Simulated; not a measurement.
# Cu(CO)Br (CBrCuO): reading failed and doubtful runs

Aim: try 2 inputs for Cu(CO)Br (CBrCuO) as typed, read how each ends, and find what has to change.

The runs use an electronic-structure code, Gaussian basis; the settings change from run to run.

## (1) The relaxed structure

An earlier PBE0-D4/def2-SVP relaxation fixed the geometry.

4 atoms, charge 0, spin multiplicity 1.

Atoms are counted from 1 here; the program's logs count them from 0.

Bond lengths: Cu1–C2 1.820 Å, Cu1–Br4 2.212 Å, C2–O3 1.129 Å. Angles: C2–Cu1–Br4 179.4°, Cu1–C2–O3 179.1°.

Coordinates:

```xyz
4

Cu   -0.0113    0.0096   -0.6391
C     0.0004    0.0010    1.1805
O     0.0196   -0.0172    2.3095
Br   -0.0087    0.0066   -2.8509
```

## (2) Input 1

Contents of in.yaml:

```yaml
crystal:
  periodic: [false, false, false]
  atoms:
    - {symbol: Cu, position_ang: [-0.011256, 0.009586, -0.639135]}
    - {symbol: C, position_ang: [0.000356, 0.000991, 1.180488]}
    - {symbol: O, position_ang: [0.019591, -0.017228, 2.309532]}
    - {symbol: Br, position_ang: [-0.008691, 0.006650, -2.850895]}
basis:
  gaussian: {orbitals: def2-SVPD}
total_charge: -1
magnetization: {spin_polarized: true, initial_magnetization: 1}
hamiltonian: {xc: {name: B2PLYP}, dispersion: d2}
output: {forces: true}
```

The run is started by

```console
$ dft run in.yaml --threads 4 --pin off --events-out ev --progress --plain --max-ram 3916MiB
```

Output:

```text
Error: YAML parse error: error: line 12 column 47: hamiltonian.dispersion: `d2` is not `none`, `rvv10`, `d3bj`, `d3bjatm`, `d4` or a map `{method: …, s8: …, a1: …, a2_bohr: …}` (numbers without units, a2 in bohr) or `{method: …, functional: …}`
  --> <input>:12:47
   |
10 | total_charge: -1
11 | magnetization: {spin_polarized: true, initial_magnetization: 1}
12 | hamiltonian: {xc: {name: B2PLYP}, dispersion: d2}
   |                                               ^ hamiltonian.dispersion: `d2` is not `none`, `rvv10`, `d3bj`, `d3bjatm`, `d4` or a map `{method: …, s8: …, a1: …, a2_bohr: …}` (numbers without units, a2 in bohr) or `{method: …, functional: …}`
13 | output: {forces: true}
   |
```

It took 0.05 s on 4 threads of Arm Neoverse V2, shared host.

**Diagnosis.** The program refused the input. d2 isn't among the dispersion terms that the program offers. It also asks for charge -1 and multiplicity 2, another species or state than the molecule above. Fix: name d3bj, d3bjatm, d4 or rvv10, or leave the key out, and set charge and spin to those of the species named.

## (3) Input 2

Contents of in.yaml:

```yaml
crystal:
  periodic: [false, false, false]
  atoms:
    - {symbol: Cu, position_ang: [0.054962, 0.117719, -0.585080]}
    - {symbol: C, position_ang: [-0.122489, 0.054410, 1.381026]}
    - {symbol: O, position_ang: [-0.211478, -0.326229, 2.701844]}
    - {symbol: Br, position_ang: [-0.031901, 0.153109, -2.554768]}
basis:
  gaussian: {orbitals: def2-TZVP}
hamiltonian: {xc: {name: HF}}
correlation: {method: mp2, frozen_orbitals: {Cu: 9}}
scf: {lower_state_search: off}
```

Same command.

Output:

```text
Functional definition: HF
  name "HF"
  cite "Fock, Z. Phys. 61, 126 (1930) doi:10.1007/BF01340294"
  parent pbe
  exchange = exact_x
  correlation = 0
these checks for a lower state are left out or cut short: stability, starts, cluster_reference, orbital_swaps, neighbouring_geometries, increment
Error: "frozen_orbitals" has no count for C
```

It took 0.05 s on 4 threads of Arm Neoverse V2, shared host.

**Diagnosis.** Refused before any calculation. Frozen orbitals are typed for one element alone, and the program wants a count for each. Its coordinates are also moved off the relaxed structure (shortest distance 1.38 Å, against 1.13 Å), and have to be restored too. Cure: leave frozen_orbitals out, or give every element a count that its core really has.

## (4) Summary

| input | level | ended | cause | time |
| --- | --- | --- | --- | --- |
| 1 | B2PLYP/def2-SVPD | refused | d2 isn't among the dispersion terms that the program offers | 0.05 s |
| 2 | MP2/def2-TZVP | refused | frozen orbitals are typed for one element alone, and the program wants a count for each | 0.05 s |

**Reading.** 2 refused. A refusal costs next to no computing time.
